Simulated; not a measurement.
**BC (quartet): PBE, BLYP, r2SCAN, B97M-V, PBE0, B3LYP over vertical spin and charge gaps, def2-QZVPP**

How well do these functionals follow the top wave-function level for BC (quartet) over vertical spin and charge gaps?

Computed with an electronic-structure code, Gaussian basis. Level: def2-QZVPP, all electrons in the functionals.

Plan: PBE, BLYP, r2SCAN, B97M-V, PBE0, B3LYP, at charge 0, quartet; charge 0, doublet; charge 0, sextet; charge 1, triplet; charge 1, quintet.

### 1 What is computed

The geometry is a PBE0/def2-TZVP stationary point (not a proven minimum).

2 atoms, charge 0, spin multiplicity 4.

Atoms are counted from 1 here; the program's logs count them from 0.

Bond lengths: B1–C2 1.478 Å.

As a file:

```xyz
2

B     0.00000    0.00000    0.00000
C     0.00000    0.00000    1.47840
```

No dispersion term is added; B97M-V holds VV10 nonlocal correlation. B3LYP takes the VWN-RPA correlation.

The geometry shown and the zero of energy belong to the point charge 0, quartet. The yardstick, UCCSD(T), and other wave-function levels (R restricted, U unrestricted, valence and pair active spaces) come from earlier runs.

### 2 PBE, charge 0, quartet

Contents of in.yaml:

```yaml
crystal:
  periodic: [false, false, false]
  atoms:
    - {symbol: B, position_ang: [0.000000, 0.000000, 0.000000]}
    - {symbol: C, position_ang: [0.000000, 0.000000, 1.478400]}
basis:
  gaussian: {orbitals: "def2-QZVPP.json"}
magnetization: {spin_polarized: true, initial_magnetization: 3}
hamiltonian: {xc: {name: PBE}}
output: {orbitals: {seedname: orbitals}}
```

The run is started by

```
dft run in.yaml --threads 1 --pin off --events-out ev --progress --plain --max-ram 2393MiB
```

Standard output (excerpt; [...] marks lines left out):

```text
Functional definition: PBE
  name "PBE"
  cite "Perdew, Burke & Ernzerhof, Phys. Rev. Lett. 77, 3865 (1996) doi:10.1103/PhysRevLett.77.3865"
  parent pbe
[...]
360 factors; their error is unknown
[...]
mean field -1703.31405225 eV, -62.5956368724 hartree, gradient 1.4e-5 eV, S^2 3.752906; 4 other end points of the search recorded, 0 dependent functions left out
reference -1703.31408637 eV, -62.5956381262 hartree; 7, 4 occupied and 107, 110 virtual orbitals, 360 factors
Total energy: -1703.31408637 eV, -62.5956381262 hartree
```

Run time: 2.8 s. Hardware: 1 thread of Arm Neoverse V1, shared host.

From the report: ⟨S²⟩ of the determinant 3.753 (pure quartet: 3.75).

### 3 PBE, charge 0, doublet

Changes to in.yaml since step 2:

```diff
@@ -7,3 +7,3 @@
   gaussian: {orbitals: "def2-QZVPP.json"}
-magnetization: {spin_polarized: true, initial_magnetization: 3}
+magnetization: {spin_polarized: true, initial_magnetization: 1}
 hamiltonian: {xc: {name: PBE}}
```

Launched as before.

Standard output (excerpt; [...] marks lines left out):

```text
Functional definition: PBE
  name "PBE"
  cite "Perdew, Burke & Ernzerhof, Phys. Rev. Lett. 77, 3865 (1996) doi:10.1103/PhysRevLett.77.3865"
  parent pbe
[...]
360 factors; their error is unknown
[...]
mean field -1702.98241759 eV, -62.5834495234 hartree, gradient 2.0e-6 eV, S^2 1.705589; 19 other end points of the search recorded, 0 dependent functions left out
reference -1702.98245065 eV, -62.5834507383 hartree; 6, 5 occupied and 108, 109 virtual orbitals, 360 factors
Total energy: -1702.98245065 eV, -62.5834507383 hartree
```

Run time: 17 s. Hardware: 1 thread of Arm Neoverse V1, shared host.

From the report: ⟨S²⟩ of the determinant 1.706 (pure doublet: 0.75). The determinant is far from a pure spin state, so its energy mixes those of several spin states (harmless only where they are near-degenerate, as at dissociation).

From charge 0, quartet: +32.0 kJ/mol.

### 4 PBE, charge 0, sextet

Changes to in.yaml since step 3:

```diff
@@ -7,3 +7,3 @@
   gaussian: {orbitals: "def2-QZVPP.json"}
-magnetization: {spin_polarized: true, initial_magnetization: 1}
+magnetization: {spin_polarized: true, initial_magnetization: 5}
 hamiltonian: {xc: {name: PBE}}
```

Launched as before.

Standard output (excerpt; [...] marks lines left out):

```text
Functional definition: PBE
  name "PBE"
  cite "Perdew, Burke & Ernzerhof, Phys. Rev. Lett. 77, 3865 (1996) doi:10.1103/PhysRevLett.77.3865"
  parent pbe
[...]
360 factors; their error is unknown
[...]
mean field -1699.15640913 eV, -62.4428463059 hartree, gradient 1.8e-5 eV, S^2 8.751234; 3 other end points of the search recorded, 0 dependent functions left out
reference -1699.15644762 eV, -62.4428477203 hartree; 8, 3 occupied and 106, 111 virtual orbitals, 360 factors
Total energy: -1699.15644762 eV, -62.4428477203 hartree
```

Run time: 1.5 s. Hardware: 1 thread of Arm Neoverse V1, shared host.

From the report: ⟨S²⟩ of the determinant 8.751 (pure sextet: 8.75).

From charge 0, quartet: +401.2 kJ/mol.

### 5 PBE, charge 1, triplet

Changes to in.yaml since step 4:

```diff
@@ -7,3 +7,4 @@
   gaussian: {orbitals: "def2-QZVPP.json"}
-magnetization: {spin_polarized: true, initial_magnetization: 5}
+total_charge: 1
+magnetization: {spin_polarized: true, initial_magnetization: 2}
 hamiltonian: {xc: {name: PBE}}
```

Same command.

Standard output (excerpt; [...] marks lines left out):

```text
Functional definition: PBE
  name "PBE"
  cite "Perdew, Burke & Ernzerhof, Phys. Rev. Lett. 77, 3865 (1996) doi:10.1103/PhysRevLett.77.3865"
  parent pbe
[...]
360 factors; their error is unknown
[...]
mean field -1692.71658678 eV, -62.2061871995 hartree, gradient 1.3e-5 eV, S^2 2.608945; 5 other end points of the search recorded, 0 dependent functions left out
reference -1692.71662394 eV, -62.2061885651 hartree; 6, 4 occupied and 108, 110 virtual orbitals, 360 factors
Total energy: -1692.71662394 eV, -62.2061885651 hartree
```

Wall time 3.7 s (1 thread of Arm Neoverse V1, shared host).

From the report: ⟨S²⟩ of the determinant 2.609 (pure triplet: 2.00). The determinant is far from a pure spin state, so its energy mixes those of several spin states (harmless only where they are near-degenerate, as at dissociation).

From charge 0, quartet: +1022.5 kJ/mol.

### 6 PBE, charge 1, quintet

Changes to in.yaml since step 5:

```diff
@@ -8,3 +8,3 @@
 total_charge: 1
-magnetization: {spin_polarized: true, initial_magnetization: 2}
+magnetization: {spin_polarized: true, initial_magnetization: 4}
 hamiltonian: {xc: {name: PBE}}
```

Same command.

Standard output (excerpt; [...] marks lines left out):

```text
Functional definition: PBE
  name "PBE"
  cite "Perdew, Burke & Ernzerhof, Phys. Rev. Lett. 77, 3865 (1996) doi:10.1103/PhysRevLett.77.3865"
  parent pbe
[...]
360 factors; their error is unknown
[...]
mean field -1692.60490041 eV, -62.2020828012 hartree, gradient 5.8e-5 eV, S^2 6.000651; 0 other end points of the search recorded, 0 dependent functions left out
reference -1692.60494092 eV, -62.2020842900 hartree; 7, 3 occupied and 107, 111 virtual orbitals, 360 factors
Total energy: -1692.60494092 eV, -62.2020842900 hartree
```

It took 1.3 s on 1 thread of Arm Neoverse V1, shared host.

From the report: ⟨S²⟩ of the determinant 6.001 (pure quintet: 6.00).

From charge 0, quartet: +1033.3 kJ/mol.

### 7 BLYP, charge 0, quartet

Contents of in.yaml:

```yaml
crystal:
  periodic: [false, false, false]
  atoms:
    - {symbol: B, position_ang: [0.000000, 0.000000, 0.000000]}
    - {symbol: C, position_ang: [0.000000, 0.000000, 1.478400]}
basis:
  gaussian: {orbitals: "def2-QZVPP.json"}
magnetization: {spin_polarized: true, initial_magnetization: 3}
hamiltonian: {xc: {name: BLYP}}
```

Launched as before.

Standard output (excerpt; [...] marks lines left out):

```text
Functional definition: BLYP
  name "BLYP"
  cite "Becke, Phys. Rev. A 38, 3098 (1988) doi:10.1103/PhysRevA.38.3098"
  cite "Lee, Yang & Parr, Phys. Rev. B 37, 785 (1988) doi:10.1103/PhysRevB.37.785"
[...]
360 factors; their error is unknown
[...]
mean field -1705.43885365 eV, -62.6737218838 hartree, gradient 2.5e-5 eV, S^2 3.753586; 4 other end points of the search recorded, 0 dependent functions left out
reference -1705.43908934 eV, -62.6737305451 hartree; 7, 4 occupied and 107, 110 virtual orbitals, 360 factors
Total energy: -1705.43908934 eV, -62.6737305451 hartree
```

It took 3.4 s on 1 thread of Arm Neoverse V1, shared host.

From the report: ⟨S²⟩ of the determinant 3.754 (pure quartet: 3.75).

### 8 BLYP, charge 0, doublet

Changes to in.yaml since step 7:

```diff
@@ -7,3 +7,3 @@
   gaussian: {orbitals: "def2-QZVPP.json"}
-magnetization: {spin_polarized: true, initial_magnetization: 3}
+magnetization: {spin_polarized: true, initial_magnetization: 1}
 hamiltonian: {xc: {name: BLYP}}
```

Launched as before.

Standard output (excerpt; [...] marks lines left out):

```text
Functional definition: BLYP
  name "BLYP"
  cite "Becke, Phys. Rev. A 38, 3098 (1988) doi:10.1103/PhysRevA.38.3098"
  cite "Lee, Yang & Parr, Phys. Rev. B 37, 785 (1988) doi:10.1103/PhysRevB.37.785"
[...]
360 factors; their error is unknown
[...]
mean field -1705.14615981 eV, -62.6629655833 hartree, gradient 4.7e-6 eV, S^2 1.700083; 16 other end points of the search recorded, 0 dependent functions left out
reference -1705.14639364 eV, -62.6629741765 hartree; 6, 5 occupied and 108, 109 virtual orbitals, 360 factors
Total energy: -1705.14639364 eV, -62.6629741765 hartree
```

Wall time 15 s (1 thread of Arm Neoverse V1, shared host).

From the report: ⟨S²⟩ of the determinant 1.700 (pure doublet: 0.75). The determinant is far from a pure spin state, so its energy mixes those of several spin states (harmless only where they are near-degenerate, as at dissociation).

From charge 0, quartet: +28.2 kJ/mol.

### 9 BLYP, charge 0, sextet

Changes to in.yaml since step 8:

```diff
@@ -7,3 +7,3 @@
   gaussian: {orbitals: "def2-QZVPP.json"}
-magnetization: {spin_polarized: true, initial_magnetization: 1}
+magnetization: {spin_polarized: true, initial_magnetization: 5}
 hamiltonian: {xc: {name: BLYP}}
```

Launched as before.

Standard output (excerpt; [...] marks lines left out):

```text
Functional definition: BLYP
  name "BLYP"
  cite "Becke, Phys. Rev. A 38, 3098 (1988) doi:10.1103/PhysRevA.38.3098"
  cite "Lee, Yang & Parr, Phys. Rev. B 37, 785 (1988) doi:10.1103/PhysRevB.37.785"
[...]
360 factors; their error is unknown
[...]
mean field -1700.87751881 eV, -62.5060959201 hartree, gradient 1.9e-5 eV, S^2 8.751618; 3 other end points of the search recorded, 0 dependent functions left out
reference -1700.87775778 eV, -62.5061047019 hartree; 8, 3 occupied and 106, 111 virtual orbitals, 360 factors
Total energy: -1700.87775778 eV, -62.5061047019 hartree
```

It took 1.6 s on 1 thread of Arm Neoverse V1, shared host.

From the report: ⟨S²⟩ of the determinant 8.752 (pure sextet: 8.75).

From charge 0, quartet: +440.1 kJ/mol.

### 10 BLYP, charge 1, triplet

Changes to in.yaml since step 9:

```diff
@@ -7,3 +7,4 @@
   gaussian: {orbitals: "def2-QZVPP.json"}
-magnetization: {spin_polarized: true, initial_magnetization: 5}
+total_charge: 1
+magnetization: {spin_polarized: true, initial_magnetization: 2}
 hamiltonian: {xc: {name: BLYP}}
```

Launched as before.

Standard output (excerpt; [...] marks lines left out):

```text
Functional definition: BLYP
  name "BLYP"
  cite "Becke, Phys. Rev. A 38, 3098 (1988) doi:10.1103/PhysRevA.38.3098"
  cite "Lee, Yang & Parr, Phys. Rev. B 37, 785 (1988) doi:10.1103/PhysRevB.37.785"
[...]
360 factors; their error is unknown
[...]
mean field -1694.89132525 eV, -62.2861073643 hartree, gradient 1.9e-5 eV, S^2 2.511729; 5 other end points of the search recorded, 0 dependent functions left out
reference -1694.89157384 eV, -62.2861165000 hartree; 6, 4 occupied and 108, 110 virtual orbitals, 360 factors
Total energy: -1694.89157384 eV, -62.2861165000 hartree
```

Wall time 5 s (1 thread of Arm Neoverse V1, shared host).

From the report: ⟨S²⟩ of the determinant 2.512 (pure triplet: 2.00). The determinant is far from a pure spin state, so its energy mixes those of several spin states (harmless only where they are near-degenerate, as at dissociation).

From charge 0, quartet: +1017.7 kJ/mol.

### 11 BLYP, charge 1, quintet

Changes to in.yaml since step 10:

```diff
@@ -8,3 +8,3 @@
 total_charge: 1
-magnetization: {spin_polarized: true, initial_magnetization: 2}
+magnetization: {spin_polarized: true, initial_magnetization: 4}
 hamiltonian: {xc: {name: BLYP}}
```

Same command.

Standard output (excerpt; [...] marks lines left out):

```text
Functional definition: BLYP
  name "BLYP"
  cite "Becke, Phys. Rev. A 38, 3098 (1988) doi:10.1103/PhysRevA.38.3098"
  cite "Lee, Yang & Parr, Phys. Rev. B 37, 785 (1988) doi:10.1103/PhysRevB.37.785"
[...]
360 factors; their error is unknown
[...]
mean field -1694.58939901 eV, -62.2750117798 hartree, gradient 3.6e-5 eV, S^2 6.000904; 0 other end points of the search recorded, 0 dependent functions left out
reference -1694.58964704 eV, -62.2750208948 hartree; 7, 3 occupied and 107, 111 virtual orbitals, 360 factors
Total energy: -1694.58964704 eV, -62.2750208948 hartree
```

Run time: 1.3 s. Hardware: 1 thread of Arm Neoverse V1, shared host.

From the report: ⟨S²⟩ of the determinant 6.001 (pure quintet: 6.00).

From charge 0, quartet: +1046.8 kJ/mol.

### 12 r2SCAN, charge 0, quartet

Contents of in.yaml:

```yaml
crystal:
  periodic: [false, false, false]
  atoms:
    - {symbol: B, position_ang: [0.000000, 0.000000, 0.000000]}
    - {symbol: C, position_ang: [0.000000, 0.000000, 1.478400]}
basis:
  gaussian: {orbitals: "def2-QZVPP.json"}
magnetization: {spin_polarized: true, initial_magnetization: 3}
hamiltonian: {xc: {name: r2SCAN}}
```

Same command.

Standard output (excerpt; [...] marks lines left out):

```text
Functional definition: r2SCAN
  name "r2SCAN"
  cite "Furness, Kaplan, Ning, Perdew & Sun, J. Phys. Chem. Lett. 11, 8208 (2020) doi:10.1021/acs.jpclett.0c02405"
  cite "Furness, Kaplan, Ning, Perdew & Sun, J. Phys. Chem. Lett. 11, 9248 (2020) doi:10.1021/acs.jpclett.0c03077"
  parent r2scan
[...]
360 factors; their error is unknown
[...]
mean field -1704.76200193 eV, -62.6488480416 hartree, gradient 7.7e-6 eV, S^2 3.755583; 3 other end points of the search recorded, 0 dependent functions left out
reference -1704.76201626 eV, -62.6488485685 hartree; 7, 4 occupied and 107, 110 virtual orbitals, 360 factors
Total energy: -1704.76201626 eV, -62.6488485685 hartree
```

It took 5.5 s on 1 thread of Arm Neoverse V1, shared host.

From the report: ⟨S²⟩ of the determinant 3.756 (pure quartet: 3.75).

### 13 r2SCAN, charge 0, doublet

Changes to in.yaml since step 12:

```diff
@@ -7,3 +7,3 @@
   gaussian: {orbitals: "def2-QZVPP.json"}
-magnetization: {spin_polarized: true, initial_magnetization: 3}
+magnetization: {spin_polarized: true, initial_magnetization: 1}
 hamiltonian: {xc: {name: r2SCAN}}
```

Same command.

Standard output (excerpt; [...] marks lines left out):

```text
Functional definition: r2SCAN
  name "r2SCAN"
  cite "Furness, Kaplan, Ning, Perdew & Sun, J. Phys. Chem. Lett. 11, 8208 (2020) doi:10.1021/acs.jpclett.0c02405"
  cite "Furness, Kaplan, Ning, Perdew & Sun, J. Phys. Chem. Lett. 11, 9248 (2020) doi:10.1021/acs.jpclett.0c03077"
  parent r2scan
[...]
360 factors; their error is unknown
[...]
mean field -1704.44134135 eV, -62.6370639826 hartree, gradient 2.4e-6 eV, S^2 1.776973; 13 other end points of the search recorded, 0 dependent functions left out
reference -1704.44135551 eV, -62.6370645030 hartree; 6, 5 occupied and 108, 109 virtual orbitals, 360 factors
Total energy: -1704.44135551 eV, -62.6370645030 hartree
```

It took 29 s on 1 thread of Arm Neoverse V1, shared host.

From the report: ⟨S²⟩ of the determinant 1.777 (pure doublet: 0.75). The determinant is far from a pure spin state, so its energy mixes those of several spin states (harmless only where they are near-degenerate, as at dissociation).

From charge 0, quartet: +30.9 kJ/mol.

### 14 r2SCAN, charge 0, sextet

Changes to in.yaml since step 13:

```diff
@@ -7,3 +7,3 @@
   gaussian: {orbitals: "def2-QZVPP.json"}
-magnetization: {spin_polarized: true, initial_magnetization: 1}
+magnetization: {spin_polarized: true, initial_magnetization: 5}
 hamiltonian: {xc: {name: r2SCAN}}
```

Same command.

Standard output (excerpt; [...] marks lines left out):

```text
Functional definition: r2SCAN
  name "r2SCAN"
  cite "Furness, Kaplan, Ning, Perdew & Sun, J. Phys. Chem. Lett. 11, 8208 (2020) doi:10.1021/acs.jpclett.0c02405"
  cite "Furness, Kaplan, Ning, Perdew & Sun, J. Phys. Chem. Lett. 11, 9248 (2020) doi:10.1021/acs.jpclett.0c03077"
  parent r2scan
[...]
360 factors; their error is unknown
[...]
mean field -1701.13682646 eV, -62.5156253005 hartree, gradient 4.4e-5 eV, S^2 8.752482; 3 other end points of the search recorded, 0 dependent functions left out
reference -1701.13684278 eV, -62.5156259000 hartree; 8, 3 occupied and 106, 111 virtual orbitals, 360 factors
Total energy: -1701.13684278 eV, -62.5156259000 hartree
```

It took 3.8 s on 1 thread of Arm Neoverse V1, shared host.

From the report: ⟨S²⟩ of the determinant 8.752 (pure sextet: 8.75).

From charge 0, quartet: +349.8 kJ/mol.

### 15 r2SCAN, charge 1, triplet

Changes to in.yaml since step 14:

```diff
@@ -7,3 +7,4 @@
   gaussian: {orbitals: "def2-QZVPP.json"}
-magnetization: {spin_polarized: true, initial_magnetization: 5}
+total_charge: 1
+magnetization: {spin_polarized: true, initial_magnetization: 2}
 hamiltonian: {xc: {name: r2SCAN}}
```

Same command.

Standard output (excerpt; [...] marks lines left out):

```text
Functional definition: r2SCAN
  name "r2SCAN"
  cite "Furness, Kaplan, Ning, Perdew & Sun, J. Phys. Chem. Lett. 11, 8208 (2020) doi:10.1021/acs.jpclett.0c02405"
  cite "Furness, Kaplan, Ning, Perdew & Sun, J. Phys. Chem. Lett. 11, 9248 (2020) doi:10.1021/acs.jpclett.0c03077"
  parent r2scan
[...]
360 factors; their error is unknown
[...]
mean field -1694.40951624 eV, -62.2684012099 hartree, gradient 1.3e-6 eV, S^2 2.800448; 5 other end points of the search recorded, 0 dependent functions left out
reference -1694.40952863 eV, -62.2684016651 hartree; 6, 4 occupied and 108, 110 virtual orbitals, 360 factors
Total energy: -1694.40952863 eV, -62.2684016651 hartree
```

It took 12 s on 1 thread of Arm Neoverse V1, shared host.

From the report: ⟨S²⟩ of the determinant 2.800 (pure triplet: 2.00). The determinant is far from a pure spin state, so its energy mixes those of several spin states (harmless only where they are near-degenerate, as at dissociation).

From charge 0, quartet: +998.9 kJ/mol.

### 16 r2SCAN, charge 1, quintet

Changes to in.yaml since step 15:

```diff
@@ -8,3 +8,3 @@
 total_charge: 1
-magnetization: {spin_polarized: true, initial_magnetization: 2}
+magnetization: {spin_polarized: true, initial_magnetization: 4}
 hamiltonian: {xc: {name: r2SCAN}}
```

The command is unchanged.

Standard output (excerpt; [...] marks lines left out):

```text
Functional definition: r2SCAN
  name "r2SCAN"
  cite "Furness, Kaplan, Ning, Perdew & Sun, J. Phys. Chem. Lett. 11, 8208 (2020) doi:10.1021/acs.jpclett.0c02405"
  cite "Furness, Kaplan, Ning, Perdew & Sun, J. Phys. Chem. Lett. 11, 9248 (2020) doi:10.1021/acs.jpclett.0c03077"
  parent r2scan
[...]
360 factors; their error is unknown
[...]
mean field -1694.49864440 eV, -62.2716766093 hartree, gradient 1.6e-5 eV, S^2 6.001260; 0 other end points of the search recorded, 0 dependent functions left out
reference -1694.49865715 eV, -62.2716770778 hartree; 7, 3 occupied and 107, 111 virtual orbitals, 360 factors
Total energy: -1694.49865715 eV, -62.2716770778 hartree
```

Wall time 2.3 s (1 thread of Arm Neoverse V1, shared host).

From the report: ⟨S²⟩ of the determinant 6.001 (pure quintet: 6.00).

From charge 0, quartet: +990.3 kJ/mol.

### 17 B97M-V, charge 0, quartet

Contents of in.yaml:

```yaml
crystal:
  periodic: [false, false, false]
  atoms:
    - {symbol: B, position_ang: [0.000000, 0.000000, 0.000000]}
    - {symbol: C, position_ang: [0.000000, 0.000000, 1.478400]}
basis:
  gaussian: {orbitals: "def2-QZVPP.json"}
magnetization: {spin_polarized: true, initial_magnetization: 3}
hamiltonian: {xc: {name: B97M-V}}
```

Same command.

Standard output (excerpt; [...] marks lines left out):

```text
Functional definition: B97M-V
  name "B97M-V"
  cite "Mardirossian & Head-Gordon, J. Chem. Phys. 142, 074111 (2015) doi:10.1063/1.4907719"
  cite "Becke, J. Chem. Phys. 107, 8554 (1997) doi:10.1063/1.475007"
  cite "Vydrov & Van Voorhis, J. Chem. Phys. 133, 244103 (2010) doi:10.1063/1.3521275"
  # Of w^i u^j: cxij and so on, Table III.
[...]
  gx(w, u) = cx00 + cx01*u + cx02*u^2 + (cx10 + cx11*u)*w
[...]
  gos(w, u) = cos00 + cos01*u + cos03*u^3 + cos10*w + cos32*w^3*u^2
[...]
      + integral(e_c_pw_mod_opposite_spin*gos(b97_w_opposite, b97_u_opposite)) + vv10(b, c)
360 factors; their error is unknown
[...]
mean field -1706.25451600 eV, -62.7036969220 hartree, gradient 2.2e-5 eV, S^2 3.757482; 3 other end points of the search recorded, 0 dependent functions left out
reference -1706.25456700 eV, -62.7036987964 hartree; 7, 4 occupied and 107, 110 virtual orbitals, 360 factors
Total energy: -1706.25456700 eV, -62.7036987964 hartree
```

Run time: 8.5 s. Hardware: 1 thread of Arm Neoverse V1, shared host.

From the report: ⟨S²⟩ of the determinant 3.757 (pure quartet: 3.75).

### 18 B97M-V, charge 0, doublet

Changes to in.yaml since step 17:

```diff
@@ -7,3 +7,3 @@
   gaussian: {orbitals: "def2-QZVPP.json"}
-magnetization: {spin_polarized: true, initial_magnetization: 3}
+magnetization: {spin_polarized: true, initial_magnetization: 1}
 hamiltonian: {xc: {name: B97M-V}}
```

The command is unchanged.

Standard output (excerpt; [...] marks lines left out):

```text
Functional definition: B97M-V
  name "B97M-V"
  cite "Mardirossian & Head-Gordon, J. Chem. Phys. 142, 074111 (2015) doi:10.1063/1.4907719"
  cite "Becke, J. Chem. Phys. 107, 8554 (1997) doi:10.1063/1.475007"
  cite "Vydrov & Van Voorhis, J. Chem. Phys. 133, 244103 (2010) doi:10.1063/1.3521275"
  # Of w^i u^j: cxij and so on, Table III.
[...]
  gx(w, u) = cx00 + cx01*u + cx02*u^2 + (cx10 + cx11*u)*w
[...]
  gos(w, u) = cos00 + cos01*u + cos03*u^3 + cos10*w + cos32*w^3*u^2
[...]
      + integral(e_c_pw_mod_opposite_spin*gos(b97_w_opposite, b97_u_opposite)) + vv10(b, c)
360 factors; their error is unknown
[...]
mean field -1705.73012669 eV, -62.6844259706 hartree, gradient 3.2e-6 eV, S^2 1.762870; 8 other end points of the search recorded, 0 dependent functions left out
reference -1705.73017584 eV, -62.6844277768 hartree; 6, 5 occupied and 108, 109 virtual orbitals, 360 factors
Total energy: -1705.73017584 eV, -62.6844277768 hartree
```

Run time: 41 s. Hardware: 1 thread of Arm Neoverse V1, shared host.

From the report: ⟨S²⟩ of the determinant 1.763 (pure doublet: 0.75). The determinant is far from a pure spin state, so its energy mixes those of several spin states (harmless only where they are near-degenerate, as at dissociation).

From charge 0, quartet: +50.6 kJ/mol.

(Continued in part 2 of 2.)
